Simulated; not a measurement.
# SiS (triplet): correlated methods under varied settings, part 2 of 2

Gaussian basis; the settings change from run to run. The steps go on from the part before.

## 7. CCSDT on UHF/cc-pVDZ

in.yaml reads:

```yaml
crystal:
  periodic: [false, false, false]
  atoms:
    - {symbol: Si, position_ang: [0.000000, 0.000000, 0.000000]}
    - {symbol: S, position_ang: [0.000000, 0.000000, 1.930000]}
basis:
  gaussian: {orbitals: cc-pVDZ}
magnetization: {spin_polarized: true, initial_magnetization: 2}
correlation: {method: ccsdt, electrons: valence}
output: {forces: true}
```

On the command line:

```
dft run in.yaml --threads 1 --pin off --events-out ev --progress --plain --max-ram 2393MiB
```

Log:

```text
Functional definition: HF
  name "HF"
  cite "Fock, Z. Phys. 61, 126 (1930) doi:10.1007/BF01340294"
  parent pbe
  exchange = exact_x
  correlation = 0
673 factors; integrals over basis functions are off by at most 1.8e-7 eV
mean field evaluation 1: about -18676.1869 eV, gradient 9.5e0 eV
mean field evaluation 2: about -18676.1939 eV, gradient 9.5e0 eV
mean field evaluation 4: about -18677.1100 eV, gradient 1.9e0 eV
mean field evaluation 8: about -18677.2215 eV, gradient 2.9e-1 eV
mean field evaluation 16: about -18676.1866 eV, gradient 9.5e0 eV
mean field evaluation 32: about -18677.2352 eV, gradient 4.9e-4 eV
mean field evaluation 64: about -18676.9540 eV, gradient 3.4e-3 eV
mean field evaluation 96: about -18677.2352 eV, gradient 1.7e-6 eV
mean field evaluation 128: about -18677.0603 eV, gradient 2.1e-1 eV
mean field evaluation 160: about -18676.9546 eV, gradient 4.8e-1 eV
mean field evaluation 192: about -18677.2161 eV, gradient 4.0e-1 eV
mean field evaluation 224: about -18677.1779 eV, gradient 4.1e0 eV
mean field evaluation 256: about -18676.9540 eV, gradient 8.1e-3 eV
mean field evaluation 288: about -18672.8508 eV, gradient 1.7e-2 eV
mean field evaluation 320: about -18677.4047 eV, gradient 1.1e-3 eV
mean field evaluation 352: about -18677.2292 eV, gradient 2.0e-1 eV
mean field evaluation 384: about -18673.7615 eV, gradient 1.9e-2 eV
mean field evaluation 416: about -18677.4047 eV, gradient 1.1e-4 eV
mean field evaluation 448: about -18677.0200 eV, gradient 3.1e0 eV
mean field evaluation 480: about -18672.8841 eV, gradient 8.3e0 eV
mean field -18677.40472846 eV, -686.3819637713 hartree, gradient 5.4e-6 eV, S^2 2.029481; 16 other end points of the search recorded, 0 dependent functions left out
determinant -18677.40472846 eV, -686.3819637713 hartree, with singles and doubles -18682.61913812 eV, -686.5735897918 hartree
determinant -18677.23517503 eV, -686.3757327977 hartree, with singles and doubles -18682.77647958 eV, -686.5793719840 hartree
determinant -18676.95397179 eV, -686.3653987693 hartree, with singles and doubles -18682.22231332 eV, -686.5590067494 hartree
determinant -18677.40472846 eV, -686.3819637713 hartree, with singles and doubles -18682.62186418 eV, -686.5736899728 hartree
determinant -18677.23517503 eV, -686.3757327977 hartree, with singles and doubles -18682.77918843 eV, -686.5794715322 hartree
10 core orbitals not correlated: weight in the atoms' cores, before any rotation towards them, 1.000 or more for the frozen orbitals, at most 0.000 for the correlated occupied ones
reference -18677.23517503 eV, -686.3757327977 hartree; 6, 4 occupied and 20, 22 virtual orbitals, 673 factors
second order -4.94289296 eV of doubles, -0.00000000 eV of singles
cycle   1  -5.25288944 eV  change   -3.1e-1 eV  update   1.0e-1
cycle   2  -5.55648058 eV  change   -3.0e-1 eV  update   5.5e-2
cycle   3  -5.85641330 eV  change   -3.0e-1 eV  update   3.6e-2
cycle   4  -5.82512328 eV  change    3.1e-2 eV  update   1.3e-2
cycle   5  -5.82968716 eV  change   -4.6e-3 eV  update   8.6e-3
cycle   6  -5.84173892 eV  change   -1.2e-2 eV  update   4.2e-3
cycle   7  -5.84309602 eV  change   -1.4e-3 eV  update   2.6e-3
cycle   8  -5.84168427 eV  change    1.4e-3 eV  update   1.4e-3
cycle   9  -5.84244173 eV  change   -7.6e-4 eV  update   7.2e-4
cycle  10  -5.84197428 eV  change    4.7e-4 eV  update   4.7e-4
cycle  11  -5.84245897 eV  change   -4.8e-4 eV  update   3.1e-4
cycle  12  -5.84241321 eV  change    4.6e-5 eV  update   1.6e-4
cycle  13  -5.84240641 eV  change    6.8e-6 eV  update   7.2e-5
cycle  14  -5.84246811 eV  change   -6.2e-5 eV  update   3.0e-5
cycle  15  -5.84249804 eV  change   -3.0e-5 eV  update   1.6e-5
cycle  16  -5.84249930 eV  change   -1.3e-6 eV  update   7.6e-6
cycle  17  -5.84250119 eV  change   -1.9e-6 eV  update   4.4e-6
cycle  18  -5.84249770 eV  change    3.5e-6 eV  update   2.7e-6
cycle  19  -5.84249733 eV  change    3.7e-7 eV  update   1.4e-6
cycle  20  -5.84249828 eV  change   -9.5e-7 eV  update   8.5e-7
cycle  21  -5.84249883 eV  change   -5.5e-7 eV  update   5.3e-7
cycle  22  -5.84249915 eV  change   -3.2e-7 eV  update   3.1e-7
the calculation of the forces begins
Total energy: -18683.07767418 eV, -686.5904406812 hartree
Atom 0 at     0.000000     0.000000     0.000000 Å, force    -0.000000     0.000000    -3.027198 eV/Å
Atom 1 at     0.000000     0.000000     1.930000 Å, force    -0.000000    -0.000000     3.027198 eV/Å
Dipole moment:    -0.000000    -0.000000    -0.329717 e Å
```

It took 45 s on 1 thread of AMD EPYC, shared host; peak memory 0.35 GiB.

From the report: ⟨S²⟩ of the determinant 2.038 (pure triplet: 2.00); correlation -5.8425 eV; T1 0.034; largest double amplitude 0.10.

## 8. CASSCF(6,5)/6-31G

in.yaml reads:

```yaml
crystal:
  periodic: [false, false, false]
  atoms:
    - {symbol: Si, position_ang: [0.000000, 0.000000, 0.000000]}
    - {symbol: S, position_ang: [0.000000, 0.000000, 1.930000]}
basis:
  gaussian: {orbitals: 6-31G}
magnetization: {spin_polarized: false, initial_magnetization: 2}
correlation: {active_space: {window: {electrons: 6, orbitals: 5}}}
scf: {lower_state_search: light}
output: {forces: true}
```

Launched as before.

Log:

```text
Functional definition: HF
  name "HF"
  cite "Fock, Z. Phys. 61, 126 (1930) doi:10.1007/BF01340294"
  parent pbe
  exchange = exact_x
  correlation = 0
280 factors; integrals over basis functions are off by at most 1.1e-4 eV
mean field evaluation 1: about -18673.5578 eV, gradient 1.2e1 eV
mean field evaluation 2: about -18673.5618 eV, gradient 1.2e1 eV
mean field evaluation 4: about -18674.4597 eV, gradient 1.6e0 eV
mean field evaluation 8: about -18674.5275 eV, gradient 1.8e-1 eV
mean field evaluation 16: about -18674.6196 eV, gradient 1.6e0 eV
mean field evaluation 32: about -18674.2604 eV, gradient 7.4e-2 eV
mean field evaluation 64: about -18674.6440 eV, gradient 3.2e-4 eV
mean field evaluation 96: about -18674.2619 eV, gradient 4.3e-1 eV
mean field -18674.64401783 eV, -686.2805095270 hartree, gradient 2.9e-6 eV, S^2 2.000000; 11 other end points of the search recorded, 0 dependent functions left out
reference -18674.64401783 eV, -686.2805095270 hartree; 16, 14 occupied and 10, 12 virtual orbitals, 280 factors
state -18675.40853863 eV, -686.3086051480 hartree
the calculation of the forces begins
Total energy: -18675.40853863 eV, -686.3086051480 hartree
Atom 0 at     0.000000     0.000000     0.000000 Å, force     0.000000    -0.000000    -5.079197 eV/Å
Atom 1 at     0.000000     0.000000     1.930000 Å, force    -0.000000     0.000000     5.079197 eV/Å
Dipole moment:    -0.000000     0.000000    -0.564534 e Å
```

Wall time 4.5 s (1 thread of AMD EPYC, shared host).

From the report: 100 determinants; active occupations 1.96, 1.89, 1.03, 1.00, 0.12.

## 9. CCSD(T) on UHF/cc-pVTZ

in.yaml reads:

```yaml
crystal:
  periodic: [false, false, false]
  atoms:
    - {symbol: Si, position_ang: [0.000000, 0.000000, 0.000000]}
    - {symbol: S, position_ang: [0.000000, 0.000000, 1.930000]}
basis:
  gaussian: {orbitals: cc-pVTZ}
magnetization: {spin_polarized: true, initial_magnetization: 2}
correlation: {method: ccsd_t, electrons: outside_noble_gas, diis_vectors: 1}
```

Launched as before.

Log:

```text
Functional definition: HF
  name "HF"
  cite "Fock, Z. Phys. 61, 126 (1930) doi:10.1007/BF01340294"
  parent pbe
  exchange = exact_x
  correlation = 0
405 factors; integrals over basis functions are off by at most 1.1e-3 eV
mean field evaluation 1: about -18676.6643 eV, gradient 1.0e1 eV
mean field evaluation 2: about -18676.8445 eV, gradient 1.0e1 eV
mean field evaluation 4: about -18677.8734 eV, gradient 2.1e0 eV
mean field evaluation 8: about -18677.9916 eV, gradient 5.3e-1 eV
mean field evaluation 16: about -18678.0239 eV, gradient 2.7e-6 eV
mean field evaluation 32: about -18678.0196 eV, gradient 1.5e-1 eV
mean field evaluation 64: about -18678.1937 eV, gradient 6.6e-3 eV
mean field evaluation 96: about -18678.0239 eV, gradient 4.5e-6 eV
mean field evaluation 128: about -18677.7507 eV, gradient 2.2e-5 eV
mean field evaluation 160: about -18677.9901 eV, gradient 7.8e-1 eV
mean field evaluation 192: about -18677.7443 eV, gradient 8.3e-1 eV
mean field evaluation 224: about -18677.7506 eV, gradient 5.5e-3 eV
mean field evaluation 256: about -18678.0236 eV, gradient 5.1e-2 eV
mean field evaluation 288: about -18678.0239 eV, gradient 1.4e-3 eV
mean field evaluation 320: about -18677.7507 eV, gradient 1.6e-4 eV
mean field evaluation 352: about -18673.8406 eV, gradient 4.1e-1 eV
mean field evaluation 384: about -18677.5370 eV, gradient 7.5e0 eV
mean field evaluation 416: about -18678.1936 eV, gradient 5.1e-2 eV
mean field evaluation 448: about -18677.7507 eV, gradient 1.1e-2 eV
mean field evaluation 480: about -18673.7147 eV, gradient 8.7e0 eV
mean field evaluation 512: about -18674.6098 eV, gradient 9.2e-2 eV
mean field evaluation 544: about -18678.1937 eV, gradient 9.7e-4 eV
mean field evaluation 576: about -18678.0227 eV, gradient 1.4e-1 eV
mean field evaluation 608: about -18677.2298 eV, gradient 6.0e0 eV
mean field evaluation 640: about -18673.7023 eV, gradient 9.5e-1 eV
mean field evaluation 672: about -18677.5363 eV, gradient 9.6e-1 eV
mean field -18678.19371170 eV, -686.4109583707 hartree, gradient 2.2e-6 eV, S^2 2.040069; 15 other end points of the search recorded, 0 dependent functions left out
determinant -18678.19371170 eV, -686.4109583707 hartree, with singles and doubles -18684.93677247 eV, -686.6587612832 hartree
determinant -18678.02394405 eV, -686.4047195244 hartree, with singles and doubles -18685.07348899 eV, -686.6637855226 hartree
determinant -18677.75068718 eV, -686.3946775196 hartree, with singles and doubles -18684.58390177 eV, -686.6457935244 hartree
determinant -18678.19371170 eV, -686.4109583707 hartree, with singles and doubles -18684.89793126 eV, -686.6573338950 hartree
determinant -18678.02394405 eV, -686.4047195244 hartree, with singles and doubles -18685.05938893 eV, -686.6632673550 hartree
determinant -18677.75068718 eV, -686.3946775196 hartree, with singles and doubles -18684.53975494 eV, -686.6441711581 hartree
10 core orbitals not correlated: weight in the atoms' cores, before any rotation towards them, 1.000 or more for the frozen orbitals, at most 0.000 for the correlated occupied ones
reference -18678.02394405 eV, -686.4047195244 hartree; 6, 4 occupied and 52, 54 virtual orbitals, 405 factors
second order -6.39976156 eV of doubles, -0.00000000 eV of singles
cycle   1  -7.03544709 eV  change   -2.2e-6 eV  update   3.0e-6
perturbative correction -0.44678116 eV, -0.0164189047 hartree
Total energy: -18685.50617229 eV, -686.6796863407 hartree
```

It took 29 s on 1 thread of AMD EPYC, shared host.

From the report: ⟨S²⟩ of the determinant 2.036 (pure triplet: 2.00); correlation -7.4822 eV; T1 0.031; largest double amplitude 0.07.

## 10. CCSDT(Q)/B on UHF/STO-3G

in.yaml reads:

```yaml
crystal:
  periodic: [false, false, false]
  atoms:
    - {symbol: Si, position_ang: [0.000000, 0.000000, 0.000000]}
    - {symbol: S, position_ang: [0.000000, 0.000000, 1.930000]}
basis:
  gaussian: {orbitals: STO-3G}
magnetization: {spin_polarized: true, initial_magnetization: 2}
correlation: {method: ccsdt_q_b, electrons: outside_noble_gas}
scf: {lower_state_search: light}
output: {forces: true}
```

Launched as before.

Log:

```text
Functional definition: HF
  name "HF"
  cite "Fock, Z. Phys. 61, 126 (1930) doi:10.1007/BF01340294"
  parent pbe
  exchange = exact_x
  correlation = 0
294 factors; integrals over basis functions are off by at most 2.7e-8 eV
mean field evaluation 1: about -18465.1547 eV, gradient 1.1e1 eV
mean field evaluation 2: about -18465.1680 eV, gradient 1.1e1 eV
mean field evaluation 4: about -18466.3707 eV, gradient 1.2e0 eV
mean field evaluation 8: about -18466.4498 eV, gradient 2.2e-1 eV
mean field evaluation 16: about -18466.5339 eV, gradient 8.3e-3 eV
mean field evaluation 32: about -18466.4532 eV, gradient 1.7e-1 eV
mean field evaluation 64: about -18466.3646 eV, gradient 1.2e0 eV
mean field evaluation 96: about -18466.5338 eV, gradient 3.8e-2 eV
mean field evaluation 128: about -18467.2731 eV, gradient 8.8e-5 eV
mean field evaluation 160: about -18466.8888 eV, gradient 2.8e-3 eV
mean field evaluation 192: about -18466.8888 eV, gradient 1.9e-6 eV
mean field evaluation 224: about -18466.2604 eV, gradient 1.9e0 eV
mean field evaluation 256: about -18466.4400 eV, gradient 1.8e-1 eV
mean field evaluation 288: about -18464.8637 eV, gradient 6.5e0 eV
mean field evaluation 320: about -18466.8682 eV, gradient 9.1e-1 eV
mean field evaluation 352: about -18466.4769 eV, gradient 2.3e-1 eV
mean field evaluation 384: about -18466.4979 eV, gradient 1.4e0 eV
mean field evaluation 416: about -18460.7799 eV, gradient 1.5e0 eV
mean field evaluation 448: about -18466.4805 eV, gradient 1.0e0 eV
mean field evaluation 480: about -18462.6423 eV, gradient 8.4e-3 eV
mean field evaluation 512: about -18467.2710 eV, gradient 9.3e-4 eV
mean field evaluation 544: about -18466.4389 eV, gradient 2.7e-1 eV
mean field evaluation 576: about -18466.4249 eV, gradient 5.7e-1 eV
mean field evaluation 608: about -18466.4265 eV, gradient 2.8e-1 eV
mean field evaluation 640: about -18466.5291 eV, gradient 2.4e-1 eV
mean field -18467.27071411 eV, -678.6596811779 hartree, gradient 5.4e-6 eV, S^2 2.003714; 14 other end points of the search recorded, 0 dependent functions left out
determinant -18467.27071411 eV, -678.6596811779 hartree, with singles and doubles -18468.31738405 eV, -678.6981455889 hartree
determinant -18466.88880346 eV, -678.6456462203 hartree, with singles and doubles -18467.88328835 eV, -678.6821928660 hartree
determinant -18466.53388446 eV, -678.6326031877 hartree, with singles and doubles -18468.37652916 eV, -678.7003191313 hartree
determinant -18467.27071411 eV, -678.6596811779 hartree, with singles and doubles -18468.38470852 eV, -678.7006197175 hartree
determinant -18466.88880346 eV, -678.6456462203 hartree, with singles and doubles -18467.89881084 eV, -678.6827633068 hartree
determinant -18466.53388446 eV, -678.6326031877 hartree, with singles and doubles -18468.38158908 eV, -678.7005050802 hartree
10 core orbitals not correlated: weight in the atoms' cores, before any rotation towards them, 1.000 or more for the frozen orbitals, at most 0.000 for the correlated occupied ones
reference -18467.27071411 eV, -678.6596811779 hartree; 6, 4 occupied and 2, 4 virtual orbitals, 294 factors
second order -0.71987797 eV of doubles, -0.00000000 eV of singles
cycle   1  -0.87323401 eV  change   -1.5e-1 eV  update   6.4e-2
cycle   2  -1.00104093 eV  change   -1.3e-1 eV  update   3.0e-2
cycle   3  -1.06313271 eV  change   -6.2e-2 eV  update   2.0e-2
cycle   4  -1.07633836 eV  change   -1.3e-2 eV  update   1.4e-2
cycle   5  -1.08812283 eV  change   -1.2e-2 eV  update   1.3e-2
cycle   6  -1.10386257 eV  change   -1.6e-2 eV  update   1.3e-2
cycle   7  -1.15578825 eV  change   -5.2e-2 eV  update   1.3e-2
cycle   8  -1.35003723 eV  change   -1.9e-1 eV  update   1.2e-2
cycle   9  -1.28437381 eV  change    6.6e-2 eV  update   4.3e-3
cycle  10  -1.37993346 eV  change   -9.6e-2 eV  update   4.8e-3
cycle  11  -1.30592642 eV  change    7.4e-2 eV  update   3.6e-3
cycle  12  -1.32850343 eV  change   -2.3e-2 eV  update   3.3e-3
cycle  13  -1.35281484 eV  change   -2.4e-2 eV  update   1.5e-3
cycle  14  -1.34542380 eV  change    7.4e-3 eV  update   7.3e-4
cycle  15  -1.34453670 eV  change    8.9e-4 eV  update   9.5e-5
cycle  16  -1.34515023 eV  change   -6.1e-4 eV  update   3.5e-5
cycle  17  -1.34471792 eV  change    4.3e-4 eV  update   3.5e-5
cycle  18  -1.34474164 eV  change   -2.4e-5 eV  update   9.0e-6
cycle  19  -1.34478374 eV  change   -4.2e-5 eV  update   4.2e-6
cycle  20  -1.34476901 eV  change    1.5e-5 eV  update   1.2e-6
cycle  21  -1.34477981 eV  change   -1.1e-5 eV  update   1.1e-6
cycle  22  -1.34478291 eV  change   -3.1e-6 eV  update   3.4e-7
cycle  23  -1.34478034 eV  change    2.6e-6 eV  update   2.8e-7
cycle  24  -1.34478067 eV  change   -3.3e-7 eV  update   1.1e-7
cycle  25  -1.34478050 eV  change    1.7e-7 eV  update   5.7e-8
perturbative correction -0.00392098 eV, -0.0001440934 hartree
WARN: these amplitudes may be one of several solutions (largest doubles amplitude 0.97, level shift 0.00 eV)
the calculation of the forces begins
Total energy: -18468.61941560 eV, -678.7092450434 hartree
Atom 0 at     0.000000     0.000000     0.000000 Å, force     0.000000    -0.000000    -6.812355 eV/Å
Atom 1 at     0.000000     0.000000     1.930000 Å, force     0.000000    -0.000000     6.812356 eV/Å
Dipole moment:     0.000000     0.000000     0.110351 e Å
```

It took 11 s on 1 thread of AMD EPYC, shared host.

From the report: ⟨S²⟩ of the determinant 2.004 (pure triplet: 2.00); correlation -1.3487 eV; T1 0.026; largest double amplitude 0.97. The report flags that the cluster equations may have other roots.

## 11. All runs side by side

Where basis and cores are those of an earlier UCCSDT(Q)/cc-pVTZ run (-18685.5807 eV), and the state is the same kind, the miss against it is given. † marks a result that the program doubts.

| level | correlated | functions | energy (eV) | from UCCSDT(Q) (meV) | time |
| --- | --- | --- | --- | --- | --- |
| CASSCF(2,8)/6-31G (excited root 2 of an average) |  | 26 | -18669.9165 |  | 23 s |
| MRCISD+Q(relaxed)(4,4)/6-31G (mean of several states) | outside noble gas | 26 | -18676.8528 |  | 6.5 s |
| MP2 on ROHF/def2-SVP | valence | 36 | -18675.6567 |  | 8.5 s |
| CCSD/cc-pVTZ (on r2SCAN orbitals) | valence | 68 | -18684.9378 | 642.9 | 42 s |
| NEVPT2(2,3)/cc-pVDZ † | all | 36 | -18682.4469 |  | 7.5 s |
| CCSDT on UHF/cc-pVDZ | valence | 36 | -18683.0777 |  | 45 s |
| CASSCF(6,5)/6-31G |  | 26 | -18675.4085 |  | 4.5 s |
| CCSD(T) on UHF/cc-pVTZ | outside noble gas | 68 | -18685.5062 | 74.5 | 29 s |
| CCSDT(Q)/B on UHF/STO-3G † | outside noble gas | 18 | -18468.6194 |  | 11 s |

## 12. Results

What follows sums up all 2 parts.

| quantity | value |
| --- | --- |
| runs | 9 |
| quickest | CASSCF(6,5)/6-31G, 4.5 s |
| slowest | CCSDT on UHF/cc-pVDZ, 45 s |

In words: Total energies in different bases, with other cores or another treatment of relativity can't be set against each other. CCSDT on UHF/cc-pVDZ took 10 times as long as CASSCF(6,5)/6-31G; the jobs differ in more than the method. Among the correlated runs with a miss given, it spans +75 to +643 meV. Cores frozen from Kohn-Sham orbitals shift the total energy.
